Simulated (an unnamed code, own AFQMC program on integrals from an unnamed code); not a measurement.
# AlCl (triplet): quantum Monte Carlo beside coupled cluster as a fragment species, def2-TZVP, part 2 of 2

unnamed code, Gaussian basis, and an in-house AFQMC program on its integrals; all values are calculated; def2-TZVP, frozen cores. The steps go on from the part before.

## (9) CCSDT(Q) on UHF

File in.yaml:

```yaml
crystal:
  periodic: [false, false, false]
  atoms:
    - {symbol: Al, position_ang: [0.012825, 0.202163, 0.029356]}
    - {symbol: Cl, position_ang: [-0.120305, -1.896433, -0.275306]}
basis:
  gaussian: {orbitals: def2-TZVP}
magnetization: {spin_polarized: true, initial_magnetization: 2}
correlation: {method: ccsdt_q, electrons: outside_noble_gas}
```

Command:

```sh
$ dft run in.yaml --threads 1 --pin off --events-out ev --progress --plain --max-ram 24576MiB --backend cuda --devices 0, --max-vram 18GiB
```

The program printed, shortened:

```text
Functional definition: HF
  name "HF"
  cite "Fock, Z. Phys. 61, 126 (1930) doi:10.1007/BF01340294"
  parent pbe
[...]
826 factors; integrals over basis functions are off by at most 1.7e-7 eV
[...]
mean field -19086.62664315 eV, -701.4205917555 hartree, gradient 1.7e-6 eV, S^2 2.002774; 3 other end points of the search recorded, 0 dependent functions left out
determinant -19086.62664315 eV, -701.4205917555 hartree, with singles and doubles -19093.00700369 eV, -701.6550656807 hartree
determinant -19083.75143670 eV, -701.3149298675 hartree, with singles and doubles -19090.42641121 eV, -701.5602306563 hartree
10 core orbitals not correlated: weight in the atoms' cores, before any rotation towards them, 1.000 or more for the frozen orbitals, at most 0.000 for the correlated occupied ones
reference -19086.62664315 eV, -701.4205917555 hartree; 6, 4 occupied and 58, 60 virtual orbitals, 826 factors
second order -5.80316662 eV of doubles, -0.00000000 eV of singles
cycle   1  -6.20079754 eV  change   -4.0e-1 eV  update   6.9e-2
[...]
cycle  17  -6.68097620 eV  change    8.1e-7 eV  update   4.0e-7
perturbative correction -0.01405923 eV, -0.0005166672 hartree
Total energy: -19093.32167858 eV, -701.6666297695 hartree
```

Run time: 19 s. Hardware: 1 × NVIDIA H100 80GB HBM3 with 1 thread of AMD EPYC 7R13 (Zen 3), shared host; peak host memory 1.7 GiB.

From the report: ⟨S²⟩ of the determinant 2.003 (pure triplet: 2.00); correlation -6.6950 eV; T1 0.017; largest double amplitude 0.04.

## (10) CCSD(T) on UHF

File in.yaml:

```yaml
crystal:
  periodic: [false, false, false]
  atoms:
    - {symbol: Al, position_ang: [0.012825, 0.202163, 0.029356]}
    - {symbol: Cl, position_ang: [-0.120305, -1.896433, -0.275306]}
basis:
  gaussian: {orbitals: def2-TZVPP}
magnetization: {spin_polarized: true, initial_magnetization: 2}
correlation: {method: ccsd_t, electrons: outside_noble_gas}
```

Launched as before.

The program printed, shortened:

```text
Functional definition: HF
  name "HF"
  cite "Fock, Z. Phys. 61, 126 (1930) doi:10.1007/BF01340294"
  parent pbe
[...]
506 factors; integrals over basis functions are off by at most 1.3e-3 eV
[...]
mean field -19086.63056312 eV, -701.4207358117 hartree, gradient 1.6e-6 eV, S^2 2.002787; 3 other end points of the search recorded, 0 dependent functions left out
determinant -19086.63056312 eV, -701.4207358117 hartree, with singles and doubles -19093.09665732 eV, -701.6583603906 hartree
determinant -19083.75461807 eV, -701.3150467806 hartree, with singles and doubles -19090.51506385 eV, -701.5634885808 hartree
10 core orbitals not correlated: weight in the atoms' cores, before any rotation towards them, 1.000 or more for the frozen orbitals, at most 0.000 for the correlated occupied ones
reference -19086.63056312 eV, -701.4207358117 hartree; 6, 4 occupied and 68, 70 virtual orbitals, 506 factors
second order -5.90757927 eV of doubles, -0.00000000 eV of singles
cycle   1  -6.44468333 eV  change   -2.3e-1 eV  update   1.9e-2
[...]
cycle   9  -6.46870897 eV  change    5.6e-6 eV  update   9.7e-6
perturbative correction -0.28142911 eV, -0.0103423291 hartree
Total energy: -19093.38070120 eV, -701.6687988110 hartree
```

Run time: 13 s. Hardware: 1 × NVIDIA H100 80GB HBM3 with 1 thread of AMD EPYC 7R13 (Zen 3), shared host; peak host memory 1.7 GiB.

From the report: ⟨S²⟩ of the determinant 2.003 (pure triplet: 2.00); correlation -6.7501 eV; T1 0.015; largest double amplitude 0.04.

## (11) CCSD(T) on UHF

Edit in.yaml of step 10 so:

```diff
@@ -6,3 +6,3 @@
 basis:
-  gaussian: {orbitals: def2-TZVPP}
+  gaussian: {orbitals: "def2-QZVPP.json"}
 magnetization: {spin_polarized: true, initial_magnetization: 2}
```

The command is unchanged.

The program printed, shortened:

```text
Functional definition: HF
  name "HF"
  cite "Fock, Z. Phys. 61, 126 (1930) doi:10.1007/BF01340294"
  parent pbe
[...]
824 factors; integrals over basis functions are off by at most 9.9e-4 eV
[...]
mean field -19087.18117683 eV, -701.4409704924 hartree, gradient 7.5e-6 eV, S^2 2.002808; 3 other end points of the search recorded, 0 dependent functions left out
determinant -19087.18117683 eV, -701.4409704924 hartree, with singles and doubles -19094.27517129 eV, -701.7016699802 hartree
determinant -19084.42086968 eV, -701.3395310756 hartree, with singles and doubles -19091.80949002 eV, -701.6110578650 hartree
10 core orbitals not correlated: weight in the atoms' cores, before any rotation towards them, 1.000 or more for the frozen orbitals, at most 0.000 for the correlated occupied ones
reference -19087.18117683 eV, -701.4409704924 hartree; 6, 4 occupied and 124, 126 virtual orbitals, 824 factors
second order -6.52837536 eV of doubles, -0.00000000 eV of singles
cycle   1  -7.01825830 eV  change   -6.3e-1 eV  update   2.2e-2
[...]
cycle  10  -7.05033064 eV  change    3.4e-6 eV  update   3.8e-6
perturbative correction -0.33801473 eV, -0.0124218123 hartree
Total energy: -19094.56952220 eV, -701.7124871767 hartree
```

Run time: 14 s. Hardware: 1 × NVIDIA H100 80GB HBM3 with 1 thread of AMD EPYC 7R13 (Zen 3), shared host; peak host memory 1.7 GiB.

From the report: ⟨S²⟩ of the determinant 2.003 (pure triplet: 2.00); correlation -7.3883 eV; T1 0.015; largest double amplitude 0.03.

## (12) Phaseless AFQMC, CISD trial on UHF

It reads the integrals that the CCSD(T) run on this determinant wrote.

Command:

```sh
$ afqmc ham --method phaseless --trial cisd --walkers 4000 --populations 20 --least-time 60 --time-step 0.005 --steps-per-block 50 --equilibration-blocks 28 --max-blocks 4000 --target-error 0.00019 --factor-cut 1e-05 --start spin_pure --seed 1417 --release-times 0.24,0.51,0.99,1.62,2.4 --release-step 0.03 --release-every 3 --taylor-order 6
```

The program printed:

```text
orbitals 64  electrons 6 4  factors 436 of 442
reference energy -701.42059074 Eh
CCSD correlation -0.23453779 Eh in 12 cycles, weight of the determinant in the CISD state 0.8976
energy of the start -701.655102 Eh
 block  time / (1/Eh)  mean weight  energy / Eh
     1     0.250  0.9998  -701.653610
     2     0.500  1.0001  -701.656369
     3     0.750  0.9999  -701.659183
     4     1.000  0.9997  -701.661065
     5     1.250  1.0000  -701.662933
     6     1.500  0.9999  -701.663480
     7     1.750  1.0001  -701.664318
     8     2.000  1.0000  -701.664897
     9     2.250  1.0001  -701.664679
    10     2.500  0.9997  -701.664683
    11     2.750  0.9999  -701.665100
    12     3.000  1.0000  -701.665520
    13     3.250  1.0001  -701.665884
    14     3.500  1.0002  -701.665968
    15     3.750  0.9997  -701.666416
    16     4.000  1.0001  -701.666010
    17     4.250  1.0002  -701.666527
    18     4.500  1.0001  -701.666558
    19     4.750  1.0001  -701.667043
    20     5.000  0.9999  -701.666971
    21     5.250  0.9998  -701.667094
    22     5.500  0.9997  -701.666457
    23     5.750  1.0000  -701.666393
    24     6.000  1.0000  -701.666282
    25     6.250  0.9998  -701.666460
    26     6.500  0.9997  -701.666650
    27     6.750  0.9998  -701.666356
    28     7.000  0.9997  -701.665726
    29     7.250  0.9998  -701.666572
    30     7.500  1.0000  -701.666184
    31     7.750  1.0000  -701.665334
    32     8.000  0.9999  -701.666688
    33     8.250  1.0002  -701.666555
    34     8.500  0.9999  -701.666384
    35     8.750  1.0002  -701.666149
    36     9.000  0.9998  -701.665619
    37     9.250  1.0000  -701.666541
    38     9.500  1.0004  -701.666012
    39     9.750  0.9999  -701.666272
    40    10.000  1.0000  -701.666091
    41    10.250  0.9997  -701.666222
    42    10.500  0.9998  -701.665871
    43    10.750  0.9998  -701.666654
    44    11.000  1.0000  -701.666281
    45    11.250  0.9998  -701.666537
    46    11.500  1.0001  -701.667369
    47    11.750  1.0001  -701.667527
    48    12.000  1.0001  -701.667229
    49    12.250  1.0001  -701.666946
    50    12.500  1.0001  -701.666201
    51    12.750  1.0000  -701.665274
    52    13.000  0.9998  -701.666311
    53    13.250  1.0000  -701.665842
    54    13.500  0.9998  -701.666484
    55    13.750  0.9999  -701.666611
    56    14.000  0.9999  -701.666240
    57    14.250  1.0002  -701.665919
    58    14.500  0.9998  -701.665833
    59    14.750  0.9997  -701.666170
    60    15.000  1.0000  -701.666616
    61    15.250  1.0001  -701.666563
    62    15.500  1.0001  -701.666470
    63    15.750  1.0003  -701.665978
    64    16.000  0.9999  -701.665925
    65    16.250  0.9999  -701.666654
    66    16.500  1.0000  -701.666724
    67    16.750  0.9995  -701.666665
    68    17.000  1.0002  -701.666303
    69    17.250  0.9994  -701.666765
    70    17.500  1.0000  -701.666238
    71    17.750  1.0000  -701.665722
    72    18.000  0.9999  -701.665798
    73    18.250  1.0000  -701.666113
    74    18.500  1.0002  -701.665859
    75    18.750  1.0000  -701.666006
    76    19.000  1.0001  -701.666160
    77    19.250  1.0001  -701.665850
    78    19.500  0.9998  -701.666106
error from the spread of 20 populations
released: time / (1/Eh)  energy / Eh  error  mean overlap
  0.24  -701.666399  0.000115  0.9983
  0.51  -701.666532  0.000133  0.9941
  0.99  -701.666395  0.000103  0.9945
  1.62  -701.666846  0.000120  0.9840
  2.40  -701.666687  0.000195  0.9816
energy -701.666289 +/- 0.000118 Eh
```

Hardware: 1 × NVIDIA H100 80GB HBM3 with 2 threads of AMD EPYC 7R13 (Zen 3), shared host.

Energy -19093.3124 ± 0.0032 eV. Caveats: constraint bias not in the error.

## (13) All levels side by side

On the UHF determinant, counted from CCSDT(Q) (a yardstick, not exact):

```tsv
level	energy (eV)	from CCSDT(Q) (meV)	statistical error (meV)
HF	-19086.6266	+6695.1	
MP2	-19092.4298	+891.9	
CCSD	-19093.0087	+313.0	
CCSD(T)	-19093.2861	+35.6	
CCSDT(Q)	-19093.3217	0.0	
Phaseless AFQMC, CISD trial, step 0.005, 4000 walkers	-19093.3124	+9.3	3.2
```

The functionals' totals stand on their own zeros and serve differences with other points: PBE -19109.845 eV; r2SCAN -19117.181 eV; PBE0 -19111.458 eV; B3LYP -19119.533 eV; wB97M-V -19117.316 eV; B2PLYP -19111.857 eV.

## (14) Summary of results

What follows sums up all 2 parts.

```
                                        quantity           value
                    CCSD(T) on UHF from CCSDT(Q)       +35.6 meV
Phaseless AFQMC, CISD trial on UHF from CCSDT(Q)  +9.3 ± 3.2 meV
```

In words: On UHF the phaseless walk with the CISD trial lies +9.3 meV from CCSDT(Q), within three error bars. Error bars are statistical and leave out the constraint, the time step and what remains of the start.
